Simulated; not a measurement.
# NH3+ (doublet): the correlation ladder at scale of all distances = 1.296, 6-31G, part 2 of 2

Gaussian basis; 6-31G, core rule «outside noble gas», up to 1 orbitals frozen. Earlier steps stand in the parts before.

**14. CASSCF and MRCISD+Q, 7 electrons in 7 orbitals**

in.yaml reads:

```yaml
crystal:
  periodic: [false, false, false]
  atoms:
    - {symbol: N, position_ang: [0.000000, 0.000000, 0.000000]}
    - {symbol: H, position_ang: [1.327131, 0.017827, -0.000091]}
    - {symbol: H, position_ang: [-0.679004, 1.140410, -0.003580]}
    - {symbol: H, position_ang: [-0.648127, -1.158237, 0.003670]}
basis:
  gaussian: {orbitals: 6-31G}
total_charge: 1
magnetization: {spin_polarized: false, initial_magnetization: 1}
correlation: {method: fic_mrcisd_q, electrons: outside_noble_gas, active_space: {window: {electrons: 7, orbitals: 7}, shells: [{species: H, l: s, shell: 1}, {species: "N", l: s, shell: 2}, {species: "N", l: p, shell: 2}]}}
```

Launch:

```
dft run in.yaml --threads 1 --pin off --events-out ev --progress --plain --max-ram 2393MiB
```

Standard output (excerpt; [...] marks lines left out):

```text
Functional definition: HF
  name "HF"
  cite "Fock, Z. Phys. 61, 126 (1930) doi:10.1007/BF01340294"
  parent pbe
[...]
345 factors; integrals over basis functions are off by at most 2.0e-8 eV
[...]
mean field -1516.05171517 eV, -55.7138729157 hartree, gradient 2.6e-6 eV, S^2 0.750000; 0 other end points of the search recorded, 0 dependent functions left out
reference -1516.05171517 eV, -55.7138729157 hartree; 5, 4 occupied and 10, 11 virtual orbitals, 345 factors
state -1518.92989965 eV, -55.8196442446 hartree
contracted CI cycle   1: correlation 0.00000000 eV, 0.0000000000 hartree, residual 7.58e0 eV
contracted CI cycle   2: correlation -0.83037064 eV, -0.0305155581 hartree, residual 1.43e0 eV
contracted CI cycle   3: correlation -0.85749303 eV, -0.0315122875 hartree, residual 2.65e-1 eV
contracted CI cycle   4: correlation -0.85839588 eV, -0.0315454666 hartree, residual 5.77e-2 eV
contracted CI cycle   5: correlation -0.85843705 eV, -0.0315469796 hartree, residual 1.22e-2 eV
contracted CI cycle   6: correlation -0.85843882 eV, -0.0315470447 hartree, residual 2.16e-3 eV
contracted CI cycle   7: correlation -0.85843888 eV, -0.0315470470 hartree, residual 4.03e-4 eV
state -1518.92989965 eV, -55.8196442446 hartree; corrected -1519.80052516 eV, -55.8516391417 hartree
Total energy: -1519.80052516 eV, -55.8516391417 hartree
Checks for a lower state left out: starts, orbital_swaps
```

It took 0.9 s on 1 thread of Intel Xeon Platinum 8488C, shared host.

From the report: 321 determinants; active occupations 1.97, 1.94, 1.94, 1.00, 0.05, 0.05, 0.05.

**15. CASSCF and NEVPT2, 7 electrons in 7 orbitals**

in.yaml reads:

```yaml
crystal:
  periodic: [false, false, false]
  atoms:
    - {symbol: N, position_ang: [0.000000, 0.000000, 0.000000]}
    - {symbol: H, position_ang: [1.327131, 0.017827, -0.000091]}
    - {symbol: H, position_ang: [-0.679004, 1.140410, -0.003580]}
    - {symbol: H, position_ang: [-0.648127, -1.158237, 0.003670]}
basis:
  gaussian: {orbitals: 6-31G}
total_charge: 1
magnetization: {spin_polarized: false, initial_magnetization: 1}
correlation: {method: sc_nevpt2, electrons: outside_noble_gas, active_space: {window: {electrons: 7, orbitals: 7}, shells: [{species: H, l: s, shell: 1}, {species: "N", l: s, shell: 2}, {species: "N", l: p, shell: 2}]}}
```

The command is unchanged.

Standard output:

```text
Functional definition: HF
  name "HF"
  cite "Fock, Z. Phys. 61, 126 (1930) doi:10.1007/BF01340294"
  parent pbe
  exchange = exact_x
  correlation = 0
345 factors; integrals over basis functions are off by at most 2.0e-8 eV
mean field evaluation 1: about -1513.7818 eV, gradient 3.1e1 eV
mean field evaluation 2: about -1513.7803 eV, gradient 3.1e1 eV
mean field evaluation 4: about -1516.0429 eV, gradient 1.3e0 eV
mean field evaluation 8: about -1516.0517 eV, gradient 2.2e-4 eV
mean field -1516.05171517 eV, -55.7138729157 hartree, gradient 2.6e-6 eV, S^2 0.750000; 0 other end points of the search recorded, 0 dependent functions left out
reference -1516.05171517 eV, -55.7138729157 hartree; 5, 4 occupied and 10, 11 virtual orbitals, 345 factors
state -1518.92989965 eV, -55.8196442446 hartree
state -1518.92989965 eV, -55.8196442446 hartree; corrected -1519.63446006 eV, -55.8455363620 hartree
Total energy: -1519.63446006 eV, -55.8455363620 hartree
Checks for a lower state left out: starts, orbital_swaps
```

Run time: 0.48 s. Hardware: 1 thread of Intel Xeon Platinum 8488C, shared host.

From the report: 321 determinants; active occupations 1.97, 1.94, 1.94, 1.00, 0.05, 0.05, 0.05.

**16. Full CI**

Changes to in.yaml since step 15:

```diff
@@ -11,2 +11,2 @@
 magnetization: {spin_polarized: false, initial_magnetization: 1}
-correlation: {method: sc_nevpt2, electrons: outside_noble_gas, active_space: {window: {electrons: 7, orbitals: 7}, shells: [{species: H, l: s, shell: 1}, {species: "N", l: s, shell: 2}, {species: "N", l: p, shell: 2}]}}
+correlation: {method: fci, electrons: outside_noble_gas}
```

Launched as before.

Standard output:

```text
Functional definition: HF
  name "HF"
  cite "Fock, Z. Phys. 61, 126 (1930) doi:10.1007/BF01340294"
  parent pbe
  exchange = exact_x
  correlation = 0
345 factors; integrals over basis functions are off by at most 2.0e-8 eV
mean field evaluation 1: about -1513.7818 eV, gradient 3.1e1 eV
mean field evaluation 2: about -1513.7803 eV, gradient 3.1e1 eV
mean field evaluation 4: about -1516.0429 eV, gradient 1.3e0 eV
mean field evaluation 8: about -1516.0517 eV, gradient 2.2e-4 eV
mean field -1516.05171517 eV, -55.7138729157 hartree, gradient 2.6e-6 eV, S^2 0.750000; 0 other end points of the search recorded, 0 dependent functions left out
mean field evaluation 16: about -1516.1802 eV, gradient 8.3e-1 eV
1 core orbitals not correlated: weight in the atoms' cores, before any rotation towards them, 1.000 or more for the frozen orbitals, at most 0.000 for the correlated occupied ones
reference -1516.05171517 eV, -55.7138729157 hartree; 4, 3 occupied and 10, 11 virtual orbitals, 345 factors
state -1519.80754778 eV, -55.8518972184 hartree
Total energy: -1519.80754778 eV, -55.8518972184 hartree
```

It took 0.91 s on 1 thread of Intel Xeon Platinum 8488C, shared host.

From the report: 88,132 determinants, symmetry B1.

**17. Natural occupations**

Natural occupations of the FCI state about the gap (report; correlated orbitals 1 to 10): 1.966, 1.939, 1.939, 0.993, 0.049, 0.049, 0.048, 0.008, 0.003, 0.003. The count of effectively unpaired electrons, Σ n²(2 − n)², is 1.06; a single determinant of this spin has 1.

**18. The ladder**

The yardstick is full CI for this spin, exact in this basis with these frozen cores. Rows without a time come out of other runs: HF, MP2 and CCSD of CCSD(T), CCSDT of CCSDT(Q), CASSCF and MRCISD of the multireference runs. The times of RCCSD(T), UCCSD(T) include forces.

Differences are taken before rounding.

```tsv
method	energy from the lowest RHF (meV)	from FCI (meV)	time
RHF	0.0	+3755.8	
UHF	-159.3	+3596.5	
RMP2	-3034.9	+721.0	
UMP2	-3049.7	+706.1	
CISD	-3492.7	+263.2	0.21 s
RCCSD	-3678.9	+77.0	
UCCSD	-3677.7	+78.1	
RCCSD(T)	-3736.1	+19.7	0.27 s
UCCSD(T)	-3733.8	+22.0	0.33 s
BCCD(T)	-3734.0	+21.8	0.33 s
RCCSDT	-3745.1	+10.7	
UCCSDT	-3745.2	+10.7	
CISDTQ	-3748.6	+7.2	0.78 s
RCCSDT(Q)	-3755.7	+0.1	1.9 s
UCCSDT(Q)	-3755.9	0.0	1.7 s
RCCSDTQ	-3755.3	+0.5	9 s
UCCSDTQ	-3755.7	+0.2	8.5 s
CASSCF pair	-781.7	+2974.2	
NEVPT2 pair	-3199.9	+556.0	0.15 s
MRCISD pair	-3586.5	+169.4	
MRCISD+Q pair	-3760.7	-4.9	0.3 s
CASSCF valence	-2878.2	+877.6	
NEVPT2 valence	-3582.8	+173.1	0.48 s
MRCISD valence	-3736.6	+19.2	
MRCISD+Q valence	-3748.8	+7.0	0.9 s
FCI	-3755.8	0	0.91 s
```

Among the levels timed on like hardware and quicker than the yardstick, those that no quicker one beats, quickest first: NEVPT2 pair (0.15 s, +556.0 meV); CISD (0.21 s, +263.2 meV); RCCSD(T) (0.27 s, +19.7 meV); MRCISD+Q pair (0.3 s, -4.9 meV). Runs this short are mostly start-up, so their order is noise.

**19. Summary of results**

What follows sums up all 2 parts.

| quantity | value |
| --- | --- |
| FCI below the RHF energy | -3.7558 eV |
| RMP2 from FCI | +721.0 meV |
| UMP2 from FCI | +706.1 meV |
| RCCSD from FCI | +77.0 meV |
| RCCSD(T) from FCI | +19.7 meV |
| UCCSD(T) from FCI | +22.0 meV |
| RCCSDT(Q) from FCI | +0.1 meV |
| UCCSDT(Q) from FCI | 0.0 meV |
| NEVPT2 pair from FCI | +556.0 meV |
| MRCISD+Q pair from FCI | -4.9 meV |
| NEVPT2 valence from FCI | +173.1 meV |
| levels within 1 kcal/mol (43 meV) | RCCSD(T), UCCSD(T), BCCD(T), RCCSDT, UCCSDT, CISDTQ, RCCSDT(Q), UCCSDT(Q), RCCSDTQ, UCCSDTQ, MRCISD+Q pair, MRCISD valence, MRCISD+Q valence |
| T1 diagnostic | 0.026 |
| effectively unpaired electrons | 1.06 |

RCCSD(T) misses by +19.7 meV, 0.5 % of the correlation energy. MRCISD+Q pair falls below full CI: the +Q correction isn't variational, and the cores differ from full CI's. One determinant dominates. Of the multireference levels listed MRCISD+Q pair comes nearest in total energy (-4.9 meV), which doesn't show that its space is the better one. These misses are within one basis, not against nature; the frozen cores of restricted and unrestricted runs differ, which can shift their rows.
